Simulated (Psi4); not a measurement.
# A workflow on MgH (SMILES [MgH])

Wanted: a structure relaxation (U-r2SCAN-3c/def2-mTZVPP), then vibrational wavenumbers, then the energy (UMP2/cc-pVTZ) of MgH. 

The calculation is run with Psi4 1.11.

**The experiment to reproduce.**

From Huber and Herzberg, Constants of Diatomic Molecules, for the gas: bond length 1.7297 Å; harmonic wavenumber 1495.2 cm⁻¹.

The runs below are set against these values where they give the same quantity.

## (1) The molecule

MgH: 2 atoms, total charge 0, spin state doublet. As SMILES, `[MgH]`. All atoms were displaced at random from a relaxed shape. The run starts from this shape.

Bond lengths: Mg1–H2 1.681 Å.

## (2) A structure relaxation at U-r2SCAN-3c/def2-mTZVPP (density fitting) (run 1)

job.dat

```
memory 1600 mb

molecule {
  0 2
  Mg    -0.803642     0.212342    -0.280864
  H      0.677215    -0.275670     0.347684
  symmetry c1
}

set {
  reference    uks
  geom_maxiter 60
}

optimize("r2scan-3c")
print_variables()
```

Started as:

```console
psi4 job.dat job.out -n 1
```

job.out:

```text
[...]
  Running in c1 symmetry.
[...]
  Nuclear repulsion =    3.777318137309113
[...]
  Multiplicity = 2
[...]
  Nalpha       = 7
  Nbeta        = 6
[...]
    Number of basis functions: 19
[...]
   @DF-UKS iter   1:  -200.53724370356744   -3.81575e-01   1.36586e-02 DIIS/ADIIS
[...]
   @DF-UKS iter   7:  -200.57439396371521   -1.13687e-13   2.37241e-09 DIIS
[...]
   @S^2 Observed:                7.586669410E-01
[...]
    Orbital Energies [Eh]
    ---------------------
    Alpha Occupied:
       1A    -46.551599     2A     -3.037271     3A     -1.769343
       4A     -1.769343     5A     -1.764961     6A     -0.253704
       7A     -0.139867
    Alpha Virtual:
       8A      0.066440     9A      0.066440    10A      0.086410
      11A      0.206051    12A      0.920893    13A      1.653318
      14A      1.653318    15A      1.711188    16A      1.875426
      17A      1.875426    18A      2.037404    19A      4.378329
    Beta Occupied:
[...]
  @DF-UKS Final Energy:  -200.57439396371521
   => Energetics <=
    Nuclear Repulsion Energy =              3.5841358868188351
    One-Electron Energy =                -287.1850812616387998
    Two-Electron Energy =                  99.8320723933172616
    DFT Exchange-Correlation Energy =     -16.8054240150150669
    Empirical Dispersion Energy =          -0.0000969671974738
    VV10 Nonlocal Energy =                  0.0000000000000000
    Total Energy =                       -200.5743939637152096
  UHF NO Occupations:
  HONO-2 :    5  A 1.9999956
  HONO-1 :    6  A 1.9956678
[...]
 Multipole Moments:
 ------------------------------------------------------------------------------------
     Multipole            Electronic (a.u.)      Nuclear  (a.u.)        Total (a.u.)
 ------------------------------------------------------------------------------------
 L = 1.  Multiply by 2.5417464519 to convert [e a0] to [Debye]
 Dipole X            :         -0.0000000            0.0000000           -0.0000000
 Dipole Y            :         -0.0000000            0.0000000           -0.0000000
 Dipole Z            :         -2.4783761            1.5929577           -0.8854184
 Magnitude           :                                                    0.8854184
[...]
  -Total Gradient:
     Atom            X                  Y                   Z
    ------   -----------------  -----------------  -----------------
       1        0.000000000000    -0.000000000000    -0.000050960820
       2       -0.000000000000    -0.000000000000    -0.000222118521
[...]
    Final optimized geometry and variables:
    Molecular point group: c1
    Full point group: C_inf_v
    Geometry (in Angstrom), charge = 0, multiplicity = 2:
    MG          -0.000000000000    -0.000000000000    -0.071444200344
    H            0.000000000000     0.000000000000     1.700287321163
  Variable Map:
  ----------------------------------------------------------------------------
  "CURRENT ENERGY"                        =>    -200.574393963715
  "CURRENT REFERENCE ENERGY"              =>    -200.574393963715
  "DD SOLVATION ENERGY"                   =>       0.000000000000
  "DFT FUNCTIONAL TOTAL ENERGY"           =>    -200.574296996518
  "DFT TOTAL ENERGY"                      =>    -200.574393963715
  "DFT VV10 ENERGY"                       =>       0.000000000000
[...]
```

On the terminal:

```text
Optimizer: Optimization complete!
```

Run time: 9 s. Hardware: 1 thread of INTEL XEON PLATINUM 8581C at 2.10GHz (Emerald Rapids), shared host; peak memory 0.28 GiB.

Step by step:

| step | energy from the first frame kept (eV) | largest force (eV/Å) |
| --- | --- | --- |
| 0 | 0.0000 | 0.7378 |
| 1 | -0.0300 | 0.1675 |
| 2 | -0.0319 | 0.0330 |
| 3 | -0.0320 | 0.0114 |

After the run. Bond lengths: Mg1–H2 1.772 Å.

## (3) Vibrational wavenumbers at U-r2SCAN-3c/def2-mTZVPP (density fitting) (run 2)

calc.in

```
memory 1600 MB

molecule system {
  0 2
  Mg
  H 1 R2

  R2 = 1.771732
  units angstrom
  symmetry c1
}

set reference uks
set t 600.0
set rotational_symmetry_number 1

e = frequencies("r2scan-3c")
```

Started as:

```console
psi4 -n 1 calc.in calc.out
```

calc.out (excerpt; [...] marks lines left out):

```text
[...]
  Running in c1 symmetry.
[...]
  Nuclear repulsion =    3.584134918847771
[...]
  Multiplicity = 2
[...]
  Nalpha       = 7
  Nbeta        = 6
[...]
    Number of basis functions: 19
[...]
   @DF-UKS iter   1:  -200.53625363233658   -3.94502e-01   1.36332e-02 ADIIS/DIIS
[...]
   @DF-UKS iter  11:  -200.57439196625947   -1.70530e-13   1.69125e-09 DIIS
[...]
   @S^2 Observed:                7.586095537E-01
[...]
  @DF-UKS Final Energy:  -200.57439196625947
   => Energetics <=
    Nuclear Repulsion Energy =              3.5895857492241290
    One-Electron Energy =                -287.1969038432467300
    Two-Electron Energy =                  99.8388046441912422
    DFT Exchange-Correlation Energy =     -16.8057818727202992
    Empirical Dispersion Energy =          -0.0000966437077967
    VV10 Nonlocal Energy =                  0.0000000000000000
    Total Energy =                       -200.5743919662594692
  UHF NO Occupations:
  HONO-2 :    5  A 1.9999956
  HONO-1 :    6  A 1.9956967
[...]
 Multipole Moments:
 ------------------------------------------------------------------------------------
     Multipole            Electronic (a.u.)      Nuclear  (a.u.)        Total (a.u.)
 ------------------------------------------------------------------------------------
 L = 1.  Multiply by 2.5417464519 to convert [e a0] to [Debye]
 Dipole X            :         -0.0000000            0.0000000           -0.0000000
 Dipole Y            :         -0.0000000            0.0000000           -0.0000000
 Dipole Z            :         -2.4750234            1.5905392           -0.8844842
 Magnitude           :                                                    0.8844842
[...]
  -Total Gradient:
     Atom            X                  Y                   Z
    ------   -----------------  -----------------  -----------------
       1       -0.000000000300    -0.000000000004     0.000301820024
       2        0.000000000304     0.000000000004    -0.000571521632
[...]
  ==> Harmonic Vibrational Analysis <==
[...]
  Freq [cm^-1]                1366.9063
[...]
  IR activ [km/mol]            33.8416
[...]
  Total E_0, Enthalpy at 0 [K]                                                         -200.57127992 [Eh]
[...]
  Total H, Enthalpy at  600.00 [K]                                                     -200.56438555 [Eh]
[...]
  Total G, Gibbs energy at  600.00 [K]                                                 -200.61347288 [Eh]
[...]
```

Run time: 15 s. Hardware: 1 thread of INTEL XEON PLATINUM 8581C at 2.10GHz (Emerald Rapids), shared host; peak memory 0.27 GiB.

## (4) A single-point energy at UMP2/cc-pVTZ (density fitting, density fitting for correlation) (run 3)

run.py

```python
import psi4

psi4.set_memory(1600000000)
psi4.set_num_threads(1)
psi4.set_output_file('hmg.out', False)

m = psi4.geometry("""
0 2
Mg    -0.806861     0.213403    -0.282230
H      0.753814    -0.300913     0.380196
symmetry c1
""")

psi4.set_options({
    'basis': 'cc-pVTZ',
    'reference': 'uhf',
    'freeze_core': 'true',
})

energy_value, wavefunction = psi4.energy("mp2", molecule=m, return_wfn=True)
print('E =', round(energy_value, 9))
for k, v in sorted(psi4.core.scalar_variables().items()):
    print(f'{k:45s} {v:18.10f}')
```

Started as:

```console
python run.py
```

hmg.out:

```text
[...]
  Running in c1 symmetry.
[...]
  Nuclear repulsion =    3.584134160049036
[...]
  Multiplicity = 2
[...]
  Nalpha       = 7
  Nbeta        = 6
[...]
    Number of basis functions: 48
[...]
   @DF-UHF iter   1:  -200.14249335745819   -4.25778e-01   1.92133e-03 ADIIS/DIIS
[...]
   @DF-UHF iter  10:  -200.15588321365141   -2.33342e-11   8.10138e-09 DIIS
[...]
   @S^2 Observed:                7.615909130E-01
[...]
    Orbital Energies [Eh]
    ---------------------
    Alpha Occupied:
       1A    -49.046538     2A     -3.786597     3A     -2.302871
       4A     -2.302625     5A     -2.302625     6A     -0.413970
       7A     -0.260892
    Alpha Virtual:
       8A      0.026066     9A      0.026066    10A      0.091267
      11A      0.120042    12A      0.167671    13A      0.167671
      14A      0.202687    15A      0.303653    16A      0.303653
      17A      0.307297    18A      0.307297    19A      0.404794
      20A      0.559451    21A      0.685419    22A      0.691611
      23A      0.691611    24A      0.839725    25A      0.839725
[...]
  @DF-UHF Final Energy:  -200.15588321365141
   => Energetics <=
    Nuclear Repulsion Energy =              3.5841341600490360
    One-Electron Energy =                -286.9827764757042132
    Two-Electron Energy =                  83.2427591020037738
    Total Energy =                       -200.1558832136514070
  UHF NO Occupations:
  HONO-2 :    5  A 1.9999957
  HONO-1 :    6  A 1.9942000
  HONO-0 :    7  A 1.0000000
  LUNO+0 :    8  A 0.0058000
  LUNO+1 :    9  A 0.0000043
[...]
 Multipole Moments:
 ------------------------------------------------------------------------------------
     Multipole            Electronic (a.u.)      Nuclear  (a.u.)        Total (a.u.)
 ------------------------------------------------------------------------------------
 L = 1.  Multiply by 2.5417464519 to convert [e a0] to [Debye]
 Dipole X            :          0.0000000            0.0000000            0.0000000
 Dipole Y            :         -0.0000000           -0.0000000           -0.0000000
 Dipole Z            :         -2.1872773            1.5929585           -0.5943189
 Magnitude           :                                                    0.5943189
[...]
```

On the terminal:

```text
E = -200.186503833
CURRENT CORRELATION ENERGY                         -0.0306206194
CURRENT ENERGY                                   -200.1865038331
CURRENT REFERENCE ENERGY                         -200.1558832137
CUSTOM SCS-MP2 CORRELATION ENERGY                  -0.0359480147
CUSTOM SCS-MP2 TOTAL ENERGY                      -200.1918312283
DD SOLVATION ENERGY                                 0.0000000000
HF KINETIC ENERGY                                 200.1604346784
HF POTENTIAL ENERGY                              -400.3163178921
HF TOTAL ENERGY                                  -200.1558832137
HF VIRIAL RATIO                                     1.9999772609
MP2 CORRELATION ENERGY                             -0.0306206194
MP2 DOUBLES ENERGY                                 -0.0306206194
MP2 OPPOSITE-SPIN CORRELATION ENERGY               -0.0297013171
MP2 SAME-SPIN CORRELATION ENERGY                   -0.0009193023
MP2 SINGLES ENERGY                                 -0.0000000000
MP2 TOTAL ENERGY                                 -200.1865038331
NUCLEAR REPULSION ENERGY                            3.5841341600
ONE-ELECTRON ENERGY                              -286.9827764757
PCM POLARIZATION ENERGY                             0.0000000000
PE ENERGY                                           0.0000000000
SCF ITERATION ENERGY                             -200.1558832137
SCF ITERATIONS                                     10.0000000000
SCF TOTAL ENERGY                                 -200.1558832137
SCS-MP2 CORRELATION ENERGY                         -0.0359480147
SCS-MP2 TOTAL ENERGY                             -200.1918312283
TWO-ELECTRON ENERGY                                83.2427591020
```

It took 2.4 s on 1 thread of INTEL XEON PLATINUM 8581C at 2.10GHz (Emerald Rapids), shared host; peak memory 0.36 GiB.

## (5) What came out

| quantity | value |
| --- | --- |
| run 1, U-r2SCAN-3c/def2-mTZVPP: total energy at the end | -200.57439 Eh |
| run 1, U-r2SCAN-3c/def2-mTZVPP: dipole moment | 2.25 D |
| run 1, U-r2SCAN-3c/def2-mTZVPP: HOMO energy (highest over α and β) | -3.81 eV |
| run 1, U-r2SCAN-3c/def2-mTZVPP: LUMO energy (lowest over α and β) | -1.73 eV |
| run 1, U-r2SCAN-3c/def2-mTZVPP: bond length | 1.772 Å |
| run 1, U-r2SCAN-3c/def2-mTZVPP: ⟨S²⟩ | 0.759 |
| run 2, U-r2SCAN-3c/def2-mTZVPP: harmonic wavenumber | 1367 cm⁻¹ |
| run 2, U-r2SCAN-3c/def2-mTZVPP: zero-point energy | 8.2 kJ/mol |
| run 2, U-r2SCAN-3c/def2-mTZVPP: ideal-gas entropy at 600 K (symmetry number 1 as used) | 51.3 cal/(mol K) |
| run 3, UMP2/cc-pVTZ: total energy | -200.18650 Eh |
| run 3, UMP2/cc-pVTZ: HOMO energy (Hartree–Fock orbitals) (highest over α and β) | -7.10 eV |
| run 3, UMP2/cc-pVTZ: LUMO energy (Hartree–Fock orbitals) (lowest over α and β) | 0.51 eV |
| run 3, UMP2/cc-pVTZ: correlation energy (5 core orbitals frozen) | -30.6 mEh |
| run 3, UMP2/cc-pVTZ: ⟨S²⟩ of the reference determinant | 0.762 |

What this shows: The optimisation (run 1, U-r2SCAN-3c/def2-mTZVPP) took 4 steps and changed the energy by -0.032 eV. The one mode (run 2, U-r2SCAN-3c/def2-mTZVPP) is real, so the shape is a minimum at this level. At U-r2SCAN-3c/def2-mTZVPP: The measured harmonic wavenumber is 1495 cm⁻¹ (Huber and Herzberg, Constants of Diatomic Molecules); the computed value is 128 cm⁻¹ (9 %) too low.
